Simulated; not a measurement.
Screening note. At an interface, oxygen moves towards the element that binds it most strongly. Formation energy per oxygen atom ranks the binary oxides, and the reference for it cancels in every difference.

The yardstick is α-quartz SiO2. Reaction per O atom: the row's oxide plus the reference's other element gives the reference oxide plus the row's element.

Where the numbers come from (unnamed code with an older set of its potentials): ΔH_f: r²SCAN, 0 K, against the elements in the same set-up, no fitted corrections; the partner's electronegativity: pymatgen's element table.

Not checked to be the ambient phase: Ti2O (anti-CdI2 type). Spin–orbit coupling is left out unless named. No other phase of the formula is at hand at the same level beside Ti2O (anti-CdI2 type). ΔH_f counts from the lowest computed solid of each element, oxygen or nitrogen as a molecular crystal: Al (Fm-3m), Ga (Cmce), Hf (P6_3/mmc), La (P6_3/mmc), O (C2/m, antiferromagnetic), Si (Fd-3m), Ti (P6/mmm), Zr (P6_3/mmc).

```tsv
crystal	ΔH_f (eV/atom)	atoms per O	electronegativity of the partner (Pauling)	measured ΔH_f (eV/atom)
TiO2 (anatase)	−3.293	1.500	1.54	−3.24
monoclinic HfO2	−3.769	1.500	1.30	–
α-quartz SiO2, reference	−2.991	1.500	1.90	–
monoclinic ZrO2	−3.715	1.500	1.33	–
La2O3 (P-3m1)	−3.655	1.667	1.10	−3.72
sapphire (α-Al2O3)	−3.283	1.667	1.61	–
β-Ga2O3	−2.060	1.667	1.81	–
Ti2O (anti-CdI2 type)	−1.963	3.000	1.54	–
```

The figures follow from the printed values by these rules: energy per O = ΔH_f × atoms per O; reaction energy = reference − row (positive: the row is not reduced).

**Question.** From the table, find energy per O and reaction energy for TiO2.

**Answer.** 
energy per O: −3.293 × 1.500 = −4.940 eV; reaction energy: (−4.487) − (−4.940) = 0.45 eV.

**Question.** Which order results for reaction energy (most stable first)?

**Answer.** The same steps for every row:

| crystal | energy per O (eV) | reaction energy (eV) |
|---|---|---|
| TiO2 (anatase) | −4.940 | 0.45 |
| monoclinic HfO2 | −5.654 | 1.17 |
| α-quartz SiO2, reference | −4.487 | 0.00 |
| monoclinic ZrO2 | −5.573 | 1.09 |
| La2O3 (P-3m1) | −6.093 | 1.61 |
| sapphire (α-Al2O3) | −5.473 | 0.99 |
| β-Ga2O3 | −3.434 | −1.05 |
| Ti2O (anti-CdI2 type) | −5.889 | 1.40 |

Ranking by reaction energy, most stable first: La2O3 (1.61 ± 0.071), Ti2O (anti-CdI2 type) (1.40 ± 0.12), monoclinic HfO2 (1.17 ± 0.065) ≈ monoclinic ZrO2 (1.09 ± 0.065), sapphire (0.99 ± 0.071), TiO2 (0.45 ± 0.065), α-quartz SiO2 (0.00 ± 0.065), β-Ga2O3 (−1.05 ± 0.071). The ± follows from allowances picked for this note (ΔH_f 0.04 eV/atom, 0.025 eV on the figure itself), carried to first order and added in quadrature, each row's own inputs moving alone; ≈ joins neighbours closer than their two ± added in quadrature. At the edge of that rule, so that a last digit could turn the call: sapphire and monoclinic ZrO2. On this figure 6 of 7 candidates do clearly better than the reference.

**Question.** How does energy per O go with the partner's electronegativity in this set, and what is the usual reason?

**Answer.** Energy per O rises with the partner's electronegativity in these rows (rank correlation 0.84 over 8 rows). The usual reason: electropositive partners give up charge most readily and bind oxygen hardest.

Not reduced by the reference's element: TiO2, monoclinic HfO2, monoclinic ZrO2, La2O3, sapphire, Ti2O (anti-CdI2 type) (the elements of such rows can in turn scavenge oxygen from α-quartz SiO2). Reduced: β-Ga2O3.

ΔH_f, computed minus measured: TiO2 −0.05 eV/atom, La2O3 +0.07 eV/atom.

Lower oxides of the row's element, ternary and intermetallic products and entropy are ignored and can undo a positive result. Uncorrected formation energies carry the functional's error for the molecule, which cancels in the reaction energy. Phases over 50 meV/atom above the lowest one at hand were not drawn (by r²SCAN where it compared them, else by the largest value; a layered or molecular lowest phase counts only with a dispersion term); other phases could lie lower still. Rows were sampled with a lean to familiar crystals, related or not, whatever their agreement with measurement; tables with many equal figures were not kept. Limits of the draw: ΔH_f under −0.1 eV/atom; for ΔH_f, runs without a dispersion term, no Mn, and elements whose lowest cell is their usual one, save titanium, whose lowest computed cell is the ω phase (P6/mmm) and not the ambient hcp metal. As a rule kept out of such tables: 4f compounds, open-shell compounds run without a Hubbard term, cells found unstable in the tests at hand, cells close to a higher symmetry, and runs set to a pressure or over 12 % in volume from the crystal's fullest run. A dash marks a value that is not given here.

A measured value of the kinds listed is shown where the reference table holds a checked lead value of that kind for the structure, not marked there as doubtful, approximate or recalled, whatever its agreement with ours; values from the Materials Project, the COD, web pages and sources after 2024 are not used, and direct gaps only where our runs find the gap direct. Sources of the measured entries: TiO2 ΔH_f (room temperature; 298 K), as given in arXiv:1811.08952. La2O3 ΔH_f (room temperature; 298 K), as given in Zhang et al. 2018, doi:10.1038/s41524-018-0065-z. Differences from them hold thermal and zero-point effects unless the basis says static lattice.
